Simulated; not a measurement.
# SiH4 (singlet): one geometry, many settings at distance H1–H2 along a hydrogen transfer = 0.981 Å

What do other methods and options give for SiH4 (singlet) at this geometry, and how long do they take?

Program: an electronic-structure code, Gaussian basis. Level of theory: the settings change from run to run. These are calculated values, not measurements.

4 further runs of the same task are left out: 4 that didn't finish.

## Step 1: The geometry

The geometry derives from fragments relaxed apart (PBE0/def2-TZVP) and kept rigid, so it is no stationary point. A hydrogen atom is moved between rigid fragments.

5 atoms, charge 0, spin multiplicity 1.

Atoms are counted from 1 here; the program's logs count them from 0.

Bond lengths: H2–Si3 1.535 Å, Si3–H4 1.526 Å, Si3–H5 1.526 Å. Angles: H2–Si3–H4 113.7°, H2–Si3–H5 113.7°, H4–Si3–H5 91.2°.

## Step 2: CCSD on RHF/cc-pVTZ

in.yaml

```yaml
crystal:
  periodic: [false, false, false]
  atoms:
    - {symbol: H, position_ang: [-2.427291, 0.054876, 0.000000]}
    - {symbol: H, position_ang: [-1.446291, 0.054876, 0.000000]}
    - {symbol: Si, position_ang: [0.088709, 0.054876, 0.000000]}
    - {symbol: H, position_ang: [0.700889, -0.819409, 1.090012]}
    - {symbol: H, position_ang: [0.700889, -0.819409, -1.090012]}
basis:
  gaussian: {orbitals: cc-pVTZ}
magnetization: {spin_polarized: false}
correlation: {method: ccsd, electrons: outside_noble_gas}
```

The run is started by

```console
> dft run in.yaml --threads 1 --pin off --events-out ev --progress --plain --max-ram 2393MiB
```

The log of the run (excerpt; [...] marks lines left out):

```text
Functional definition: HF
  name "HF"
  cite "Fock, Z. Phys. 61, 126 (1930) doi:10.1007/BF01340294"
  parent pbe
[...]
502 factors; integrals over basis functions are off by at most 1.3e-3 eV
[...]
mean field -7920.99654873 eV, -291.0912541214 hartree, gradient 4.5e-6 eV, S^2 0.000000; 0 other end points of the search recorded, 0 dependent functions left out; unrestricted orbitals would lower it
5 core orbitals not correlated: weight in the atoms' cores, before any rotation towards them, 1.000 or more for the frozen orbitals, at most 0.000 for the correlated occupied ones
reference -7920.99654873 eV, -291.0912541214 hartree; 4, 4 occupied and 81, 81 virtual orbitals, 502 factors
second order -4.34768600 eV of doubles, -0.00000000 eV of singles
cycle   1  -4.98515772 eV  change   -6.4e-1 eV  update   7.9e-2
[...]
cycle  13  -5.35202784 eV  change    4.4e-6 eV  update   1.7e-6
Total energy: -7926.34857656 eV, -291.2879375167 hartree
```

Wall time 2.4 s (1 thread of Arm Neoverse N1, shared host).

From the report: correlation -5.3520 eV; T1 0.022; largest double amplitude 0.18.

## Step 3: CCSD/def2-TZVP

in.yaml: that of step 2 with these lines changed.

```diff
@@ -9,4 +9,6 @@
 basis:
-  gaussian: {orbitals: cc-pVTZ}
+  gaussian: {orbitals: def2-TZVP}
 magnetization: {spin_polarized: false}
+hamiltonian: {xc: {name: PBE0}}
 correlation: {method: ccsd, electrons: outside_noble_gas}
+accuracy: high
```

Same command.

The log of the run (excerpt; [...] marks lines left out):

```text
Functional definition: PBE0
  name "PBE0"
  cite "Adamo & Barone, J. Chem. Phys. 110, 6158 (1999) doi:10.1063/1.478522"
  cite "Perdew, Burke & Ernzerhof, Phys. Rev. Lett. 77, 3865 (1996) doi:10.1103/PhysRevLett.77.3865"
  parent pbe
[...]
1040 factors; integrals over basis functions are off by at most 3.6e-9 eV
[...]
mean field -7935.22572542 eV, -291.6141667201 hartree, gradient 6.8e-8 eV, S^2 0.000000; 0 other end points of the search recorded, 0 dependent functions left out; unrestricted orbitals would lower it
5 core orbitals not correlated: weight in the atoms' cores, before any rotation towards them, 1.000 or more for the frozen orbitals, at most 0.000 for the correlated occupied ones
reference -7920.59433843 eV, -291.0764731656 hartree; 4, 4 occupied and 52, 52 virtual orbitals, 1040 factors
second order -4.23705855 eV of doubles, -0.15242066 eV of singles
cycle   1  -4.94444378 eV  change   -5.6e-1 eV  update   7.5e-2
[...]
cycle  27  -5.26862405 eV  change   4.4e-10 eV  update  3.3e-10
Total energy: -7925.86296248 eV, -291.2700915283 hartree
```

Wall time 6.5 s (1 thread of Arm Neoverse N1, shared host).

From the report: correlation -5.2686 eV; T1 0.010; largest double amplitude 0.19. The orbitals are Kohn-Sham ones, so correlation energy and T1 don't compare with those on Hartree-Fock orbitals.

## Step 4: CISD/cc-pVTZ

in.yaml: that of step 3 with these lines changed.

```diff
@@ -9,6 +9,4 @@
 basis:
-  gaussian: {orbitals: def2-TZVP}
-magnetization: {spin_polarized: false}
-hamiltonian: {xc: {name: PBE0}}
-correlation: {method: ccsd, electrons: outside_noble_gas}
-accuracy: high
+  gaussian: {orbitals: cc-pVTZ}
+correlation: {active_space: {ras: {orbitals: [4, 0, 81], electrons: 8, max_holes: 2, max_particles: 2}, fixed_orbitals: true}}
+scf: {lower_state_search: off}
```

The command is unchanged.

The log of the run:

```text
Functional definition: HF
  name "HF"
  cite "Fock, Z. Phys. 61, 126 (1930) doi:10.1007/BF01340294"
  parent pbe
  exchange = exact_x
  correlation = 0
these checks for a lower state are left out or cut short: stability, starts, cluster_reference, orbital_swaps, neighbouring_geometries, increment
502 factors; integrals over basis functions are off by at most 1.3e-3 eV
mean field evaluation 1: about -7920.3910 eV, gradient 9.9e0 eV
mean field evaluation 2: about -7920.3928 eV, gradient 9.9e0 eV
mean field evaluation 4: about -7920.9929 eV, gradient 7.6e-1 eV
mean field evaluation 8: about -7920.9965 eV, gradient 5.9e-4 eV
mean field -7920.99654873 eV, -291.0912541214 hartree, gradient 4.5e-6 eV, S^2 0.000000; 0 other end points of the search recorded, 0 dependent functions left out
reference -7920.99654873 eV, -291.0912541214 hartree; 9, 9 occupied and 81, 81 virtual orbitals, 502 factors
state -7925.95094433 eV, -291.2733248015 hartree
Total energy: -7925.95094433 eV, -291.2733248015 hartree
Checks for a lower state left out: stability, starts, cluster_reference, orbital_swaps, neighbouring_geometries, increment
```

Wall time 9 s (1 thread of Arm Neoverse N1, shared host); peak memory 0.35 GiB.

From the report: 73,013 determinants.

## Step 5: The runs in one table

```
                            level         correlated  functions  energy (eV)   time
              CCSD on RHF/cc-pVTZ  outside noble gas         90   -7926.3486  2.4 s
CCSD/def2-TZVP (on PBE0 orbitals)  outside noble gas         61   -7925.8630  6.5 s
                     CISD/cc-pVTZ            valence         90   -7925.9509    9 s
```

## Step 6: Results

| quantity | value |
| --- | --- |
| runs | 3 |
| quickest | CCSD on RHF/cc-pVTZ, 2.4 s |
| slowest | CISD/cc-pVTZ, 9 s |

What this shows: CISD/cc-pVTZ took 4 times as long as CCSD on RHF/cc-pVTZ; the jobs differ in more than the method.
